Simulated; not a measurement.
# AlSiH (triplet): wave-function methods side by side at scale of all distances = 1.307, 6-31G, part 2 of 2

Gaussian basis; 6-31G, core rule «outside noble gas», up to 10 orbitals frozen.

**11. CCSDTQ on UHF**

Input file in.yaml:

```yaml
crystal:
  periodic: [false, false, false]
  atoms:
    - {symbol: Si, position_ang: [0.000000, 0.000000, 2.729800]}
    - {symbol: Al, position_ang: [0.000000, 0.000000, -0.320041]}
    - {symbol: H, position_ang: [0.000000, 0.000000, -2.409759]}
basis:
  gaussian: {orbitals: 6-31G}
magnetization: {spin_polarized: true, initial_magnetization: 2}
correlation: {method: ccsdtq, electrons: outside_noble_gas}
```

On the command line:

```
dft run in.yaml --threads 1 --pin off --events-out ev --progress --plain --max-ram 2393MiB
```

Log, cut to the lines that bear on the results:

```text
Functional definition: HF
  name "HF"
  cite "Fock, Z. Phys. 61, 126 (1930) doi:10.1007/BF01340294"
  parent pbe
[...]
548 factors; integrals over basis functions are off by at most 5.9e-8 eV
[...]
mean field -14456.09681341 eV, -531.2517591985 hartree, gradient 5.9e-6 eV, S^2 2.122699; 21 other end points of the search recorded, 0 dependent functions left out
determinant -14456.09681341 eV, -531.2517591985 hartree, with singles and doubles -14458.37780262 eV, -531.3355840057 hartree
determinant -14455.09499550 eV, -531.2149430694 hartree, with singles and doubles -14457.32133198 eV, -531.2967594257 hartree
determinant -14454.36144820 eV, -531.1879857034 hartree, with singles and doubles -14456.14286248 eV, -531.2534514706 hartree
determinant -14454.35706366 eV, -531.1878245745 hartree, with singles and doubles -14456.47233256 eV, -531.2655592728 hartree
[...]
determinant -14453.64972566 eV, -531.1618303825 hartree, with singles and doubles -14455.90354912 eV, -531.2446568667 hartree
determinant -14453.58600037 eV, -531.1594885210 hartree, with singles and doubles -14455.54927051 eV, -531.2316373681 hartree
determinant -14453.57012265 eV, -531.1589050255 hartree, with singles and doubles -14455.46791841 eV, -531.2286477335 hartree
determinant -14453.50767047 eV, -531.1566099503 hartree, with singles and doubles -14456.36134722 eV, -531.2614806368 hartree
10 core orbitals not correlated: weight in the atoms' cores, before any rotation towards them, 1.000 or more for the frozen orbitals, at most 0.000 for the correlated occupied ones
reference -14456.09681341 eV, -531.2517591985 hartree; 5, 3 occupied and 13, 15 virtual orbitals, 548 factors
second order -1.41319359 eV of doubles, -0.00000000 eV of singles
cycle   1  -1.85918884 eV  change   -4.5e-1 eV  update   9.4e-2
[...]
cycle  26  -2.39773087 eV  change   -1.4e-7 eV  update   8.5e-7
Total energy: -14458.49454428 eV, -531.3398741826 hartree
```

It took 30 s on 1 thread of Arm Neoverse V1, shared host.

From the report: ⟨S²⟩ of the determinant 2.123 (pure triplet: 2.00); correlation -2.3977 eV; T1 0.062; largest double amplitude 0.15.

**12. CASSCF and MRCISD+Q, 4 electrons in 4 orbitals**

in.yaml: that of step 11 with these lines changed.

```diff
@@ -8,3 +8,3 @@
   gaussian: {orbitals: 6-31G}
-magnetization: {spin_polarized: true, initial_magnetization: 2}
-correlation: {method: ccsdtq, electrons: outside_noble_gas}
+magnetization: {spin_polarized: false, initial_magnetization: 2}
+correlation: {method: fic_mrcisd_q, electrons: outside_noble_gas, active_space: {window: {electrons: 4, orbitals: 4}}}
```

The command is unchanged.

Log, cut to the lines that bear on the results:

```text
Functional definition: HF
  name "HF"
  cite "Fock, Z. Phys. 61, 126 (1930) doi:10.1007/BF01340294"
  parent pbe
[...]
310 factors; integrals over basis functions are off by at most 1.2e-4 eV
[...]
mean field -14456.03804914 eV, -531.2495996513 hartree, gradient 3.3e-6 eV, S^2 2.000000; 10 other end points of the search recorded, 0 dependent functions left out
reference -14456.03804914 eV, -531.2495996513 hartree; 15, 13 occupied and 13, 15 virtual orbitals, 310 factors
state -14456.66193222 eV, -531.2725269318 hartree
contracted CI cycle   1: correlation 0.00000000 eV, 0.0000000000 hartree, residual 6.16e0 eV
contracted CI cycle   2: correlation -1.51507912 eV, -0.0556781306 hartree, residual 1.58e0 eV
contracted CI cycle   3: correlation -1.62217047 eV, -0.0596136651 hartree, residual 7.98e-1 eV
[...]
contracted CI cycle   6: correlation -1.90902071 eV, -0.0701552170 hartree, residual 1.10e-1 eV
contracted CI cycle   7: correlation -1.90962455 eV, -0.0701774079 hartree, residual 5.59e-2 eV
contracted CI cycle   8: correlation -1.90978064 eV, -0.0701831439 hartree, residual 2.82e-2 eV
contracted CI cycle   9: correlation -1.90981778 eV, -0.0701845089 hartree, residual 1.34e-2 eV
contracted CI cycle  10: correlation -1.90982504 eV, -0.0701847758 hartree, residual 5.95e-3 eV
contracted CI cycle  11: correlation -1.90982635 eV, -0.0701848239 hartree, residual 2.46e-3 eV
contracted CI cycle  12: correlation -1.90982661 eV, -0.0701848333 hartree, residual 9.82e-4 eV
contracted CI cycle  13: correlation -1.90982665 eV, -0.0701848348 hartree, residual 4.04e-4 eV
state -14456.31283768 eV, -531.2596979438 hartree; corrected -14458.44224805 eV, -531.3379523318 hartree
state -14456.66193222 eV, -531.2725269318 hartree; corrected -14458.51525789 eV, -531.3406353939 hartree
Total energy: -14458.51525789 eV, -531.3406353939 hartree
```

Run time: 1.7 s. Hardware: 1 thread of Arm Neoverse V1, shared host.

From the report: 10 determinants; active occupations 1.93, 1.00, 1.00, 0.07.

**13. CASSCF and NEVPT2, 4 electrons in 4 orbitals**

in.yaml: that of step 12 with these lines changed.

```diff
@@ -9,2 +9,2 @@
 magnetization: {spin_polarized: false, initial_magnetization: 2}
-correlation: {method: fic_mrcisd_q, electrons: outside_noble_gas, active_space: {window: {electrons: 4, orbitals: 4}}}
+correlation: {method: sc_nevpt2, electrons: outside_noble_gas, active_space: {window: {electrons: 4, orbitals: 4}}}
```

The command is unchanged.

Log, cut to the lines that bear on the results:

```text
Functional definition: HF
  name "HF"
  cite "Fock, Z. Phys. 61, 126 (1930) doi:10.1007/BF01340294"
  parent pbe
[...]
310 factors; integrals over basis functions are off by at most 1.2e-4 eV
[...]
mean field -14456.03804914 eV, -531.2495996513 hartree, gradient 3.3e-6 eV, S^2 2.000000; 10 other end points of the search recorded, 0 dependent functions left out
reference -14456.03804914 eV, -531.2495996513 hartree; 15, 13 occupied and 13, 15 virtual orbitals, 310 factors
state -14456.66193222 eV, -531.2725269318 hartree
state -14456.66193222 eV, -531.2725269318 hartree; corrected -14457.71783690 eV, -531.3113307131 hartree
state -14456.31283768 eV, -531.2596979438 hartree
state -14456.31283768 eV, -531.2596979438 hartree; corrected -14457.51744259 eV, -531.3039663579 hartree
state -14456.66193222 eV, -531.2725269318 hartree; corrected -14457.71783690 eV, -531.3113307131 hartree
Total energy: -14457.71783690 eV, -531.3113307131 hartree
```

Run time: 1.1 s. Hardware: 1 thread of Arm Neoverse V1, shared host.

From the report: 10 determinants; active occupations 1.93, 1.00, 1.00, 0.07.

**14. CASSCF and MRCISD+Q, 8 electrons in 9 orbitals**

in.yaml: that of step 13 with these lines changed.

```diff
@@ -9,2 +9,2 @@
 magnetization: {spin_polarized: false, initial_magnetization: 2}
-correlation: {method: sc_nevpt2, electrons: outside_noble_gas, active_space: {window: {electrons: 4, orbitals: 4}}}
+correlation: {method: fic_mrcisd_q, electrons: outside_noble_gas, active_space: {window: {electrons: 8, orbitals: 9}, shells: [{species: Al, l: s, shell: 3}, {species: Al, l: p, shell: 3}, {species: H, l: s, shell: 1}, {species: Si, l: s, shell: 3}, {species: Si, l: p, shell: 3}]}}
```

Same command.

Log, cut to the lines that bear on the results:

```text
Functional definition: HF
  name "HF"
  cite "Fock, Z. Phys. 61, 126 (1930) doi:10.1007/BF01340294"
  parent pbe
[...]
548 factors; integrals over basis functions are off by at most 5.9e-8 eV
[...]
mean field -14456.03808112 eV, -531.2496008265 hartree, gradient 1.9e-6 eV, S^2 2.000000; 10 other end points of the search recorded, 0 dependent functions left out
reference -14456.03808112 eV, -531.2496008265 hartree; 15, 13 occupied and 13, 15 virtual orbitals, 548 factors
state -14457.82657819 eV, -531.3153268817 hartree
contracted CI cycle   1: correlation 0.00000000 eV, 0.0000000000 hartree, residual 4.40e0 eV
contracted CI cycle   2: correlation -0.61222669 eV, -0.0224989157 hartree, residual 1.10e0 eV
contracted CI cycle   3: correlation -0.64530836 eV, -0.0237146448 hartree, residual 2.81e-1 eV
contracted CI cycle   4: correlation -0.64699340 eV, -0.0237765690 hartree, residual 7.71e-2 eV
contracted CI cycle   5: correlation -0.64712644 eV, -0.0237814581 hartree, residual 1.70e-2 eV
contracted CI cycle   6: correlation -0.64713380 eV, -0.0237817286 hartree, residual 4.46e-3 eV
contracted CI cycle   7: correlation -0.64713430 eV, -0.0237817468 hartree, residual 1.24e-3 eV
state -14457.82657819 eV, -531.3153268817 hartree; corrected -14458.48983786 eV, -531.3397012249 hartree
Total energy: -14458.48983786 eV, -531.3397012249 hartree
Checks for a lower state left out: starts, orbital_swaps
```

Wall time 4.8 s (1 thread of Arm Neoverse V1, shared host); peak memory 0.32 GiB.

From the report: 3,880 determinants; active occupations 1.97, 1.93, 1.87, 0.98, 0.98, 0.13, 0.05, 0.05, 0.04.

**15. CASSCF and NEVPT2, 8 electrons in 9 orbitals**

Input file in.yaml:

```yaml
crystal:
  periodic: [false, false, false]
  atoms:
    - {symbol: Si, position_ang: [0.000000, 0.000000, 2.729800]}
    - {symbol: Al, position_ang: [0.000000, 0.000000, -0.320041]}
    - {symbol: H, position_ang: [0.000000, 0.000000, -2.409759]}
basis:
  gaussian: {orbitals: 6-31G}
magnetization: {spin_polarized: false, initial_magnetization: 2}
correlation: {method: sc_nevpt2, electrons: outside_noble_gas, active_space: {window: {electrons: 8, orbitals: 9}, shells: [{species: Al, l: s, shell: 3}, {species: Al, l: p, shell: 3}, {species: H, l: s, shell: 1}, {species: Si, l: s, shell: 3}, {species: Si, l: p, shell: 3}]}}
```

Launched as before.

Log, cut to the lines that bear on the results:

```text
Functional definition: HF
  name "HF"
  cite "Fock, Z. Phys. 61, 126 (1930) doi:10.1007/BF01340294"
  parent pbe
[...]
548 factors; integrals over basis functions are off by at most 5.9e-8 eV
[...]
mean field -14456.03808112 eV, -531.2496008265 hartree, gradient 1.9e-6 eV, S^2 2.000000; 10 other end points of the search recorded, 0 dependent functions left out
reference -14456.03808112 eV, -531.2496008265 hartree; 15, 13 occupied and 13, 15 virtual orbitals, 548 factors
state -14457.82657819 eV, -531.3153268817 hartree
state -14457.82657819 eV, -531.3153268817 hartree; corrected -14458.28848972 eV, -531.3323018172 hartree
Total energy: -14458.28848972 eV, -531.3323018172 hartree
Checks for a lower state left out: starts, orbital_swaps
```

Wall time 3.6 s (1 thread of Arm Neoverse V1, shared host).

From the report: 3,880 determinants; active occupations 1.97, 1.93, 1.87, 0.98, 0.98, 0.13, 0.05, 0.05, 0.04.

**16. Full CI**

Input file in.yaml:

```yaml
crystal:
  periodic: [false, false, false]
  atoms:
    - {symbol: Si, position_ang: [0.000000, 0.000000, 2.729800]}
    - {symbol: Al, position_ang: [0.000000, 0.000000, -0.320041]}
    - {symbol: H, position_ang: [0.000000, 0.000000, -2.409759]}
basis:
  gaussian: {orbitals: 6-31G}
magnetization: {spin_polarized: false, initial_magnetization: 2}
correlation: {method: fci, electrons: outside_noble_gas}
```

Same command.

Log, cut to the lines that bear on the results:

```text
Functional definition: HF
  name "HF"
  cite "Fock, Z. Phys. 61, 126 (1930) doi:10.1007/BF01340294"
  parent pbe
[...]
548 factors; integrals over basis functions are off by at most 5.9e-8 eV
[...]
mean field -14456.03808112 eV, -531.2496008265 hartree, gradient 1.9e-6 eV, S^2 2.000000; 10 other end points of the search recorded, 0 dependent functions left out
[...]
determinant -14456.03808112 eV, -531.2496008265 hartree, with singles and doubles -14458.37736813 eV, -531.3355680387 hartree
determinant -14454.97352130 eV, -531.2104789748 hartree, with singles and doubles -14457.31950618 eV, -531.2966923291 hartree
determinant -14452.80460559 eV, -531.1307727925 hartree, with singles and doubles -14456.13596827 eV, -531.2531981131 hartree
10 core orbitals not correlated: weight in the atoms' cores, before any rotation towards them, 1.000 or more for the frozen orbitals, at most 0.000 for the correlated occupied ones
reference -14456.03808112 eV, -531.2496008265 hartree; 5, 3 occupied and 13, 15 virtual orbitals, 548 factors
state -14458.49473856 eV, -531.3398813224 hartree
Total energy: -14458.49473856 eV, -531.3398813224 hartree
```

It took 25 s on 1 thread of Arm Neoverse V1, shared host; peak memory 0.36 GiB.

From the report: 2,340,352 determinants, symmetry A2.

**17. How many determinants matter**

Natural occupations of the FCI state about the gap (report; correlated orbitals 1 to 10): 1.959, 1.924, 1.848, 0.978, 0.978, 0.137, 0.051, 0.051, 0.041, 0.008. The count of effectively unpaired electrons, Σ n²(2 − n)², is 2.20; a single determinant of this spin has 2.

**18. Misses and costs**

The yardstick is full CI for this spin, exact in this basis with these frozen cores. Rows without a time come out of other runs: HF, MP2 and CCSD of CCSD(T), CCSDT of CCSDT(Q), CASSCF and MRCISD of the multireference runs. The times of RCCSD(T), UCCSD(T) include forces.

Differences are taken before rounding.

| method | energy from the lowest RHF (kJ/mol) | from FCI (kJ/mol) | time |
| --- | --- | --- | --- |
| RHF | 0.0 | +237.0 |  |
| UHF | -5.7 | +231.4 |  |
| RMP2 | -143.1 | +93.9 |  |
| UMP2 | -142.0 | +95.0 |  |
| CISD | -210.5 | +26.5 | 1 s |
| RCCSD | -225.6 | +11.4 |  |
| UCCSD | -225.7 | +11.3 |  |
| RCCSD(T) | -232.0 | +5.1 | 2.2 s |
| UCCSD(T) | -232.0 | +5.0 | 2.1 s |
| BCCD(T) | -231.7 | +5.3 | 1.9 s |
| RCCSDT | -236.4 | +0.7 |  |
| UCCSDT | -236.4 | +0.7 |  |
| CISDTQ | -236.0 | +1.0 | 6.5 s |
| RCCSDT(Q) | -236.9 | +0.1 | 4.8 s |
| UCCSDT(Q) | -237.0 | +0.1 | 4.4 s |
| RCCSDTQ | -237.0 | 0.0 | 30 s |
| UCCSDTQ | -237.0 | 0.0 | 30 s |
| CASSCF pair | -60.2 | +176.8 |  |
| NEVPT2 pair | -162.1 | +75.0 | 1.1 s |
| MRCISD pair | -221.1 | +15.9 |  |
| MRCISD+Q pair | -239.0 | -2.0 | 1.7 s |
| CASSCF valence | -172.6 | +64.5 |  |
| NEVPT2 valence | -217.1 | +19.9 | 3.6 s |
| MRCISD valence | -235.0 | +2.0 |  |
| MRCISD+Q valence | -236.6 | +0.5 | 4.8 s |
| FCI | -237.0 | 0 | 25 s |

Among the levels timed on like hardware and quicker than the yardstick, those that no quicker one beats, quickest first: CISD (1 s, +26.5 kJ/mol); MRCISD+Q pair (1.7 s, -2.0 kJ/mol); UCCSDT(Q) (4.4 s, +0.1 kJ/mol).

**19. Outcome**

This closing draws on all 2 parts.

| quantity | value |
| --- | --- |
| FCI below the RHF energy | -2.4567 eV |
| RMP2 from FCI | +93.9 kJ/mol |
| UMP2 from FCI | +95.0 kJ/mol |
| RCCSD from FCI | +11.4 kJ/mol |
| RCCSD(T) from FCI | +5.1 kJ/mol |
| UCCSD(T) from FCI | +5.0 kJ/mol |
| RCCSDT(Q) from FCI | +0.1 kJ/mol |
| UCCSDT(Q) from FCI | +0.1 kJ/mol |
| NEVPT2 pair from FCI | +75.0 kJ/mol |
| MRCISD+Q pair from FCI | -2.0 kJ/mol |
| NEVPT2 valence from FCI | +19.9 kJ/mol |
| levels within 1 kcal/mol (43 meV) | RCCSDT, UCCSDT, CISDTQ, RCCSDT(Q), UCCSDT(Q), RCCSDTQ, UCCSDTQ, MRCISD+Q pair, MRCISD valence, MRCISD+Q valence |
| T1 diagnostic | 0.053 |
| effectively unpaired electrons | 2.20 |

RCCSD(T) misses by +5.1 kJ/mol, 2.1 % of the correlation energy. MRCISD+Q pair falls below full CI: the +Q correction isn't variational, and the cores differ from full CI's. The occupations are near whole numbers, but T1 = 0.053 shows that the orbitals relax strongly. Of the multireference levels listed MRCISD+Q valence comes nearest in total energy (+0.5 kJ/mol), which doesn't show that its space is the better one. These misses are within one basis, not against nature; the frozen cores of restricted and unrestricted runs differ, which can shift their rows.

UCCSDT(Q) reaches 0.1 kJ/mol from the reference in 4.4 s, where FCI took 25 s; the quickest level in the cost chart, CISD, takes 1 s and misses by 26.5 kJ/mol.
